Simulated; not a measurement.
### Question
V3Si (A15 (Cr3Si type), space group No. 223) is relaxed with PBE (plane waves, PAW). What lattice parameters of the conventional cell result?

### Answer
a = 4.701 Å.

### Question
Is it a metal or does it have a gap at this level?

### Answer
No gap at this level.

Measured, for comparison: a (Å) 4.724 [temperature not stated; as given in arXiv:2309.11055] against 4.701. The calculation is for a static lattice.

Space group Pm-3n (A15 (Cr3Si type)). The cell was relaxed with PBE under the symmetry of its start. The final state is ferromagnetic, the only order run, not a proven ground state.

Potentials: the later of the program's two PAW sets.
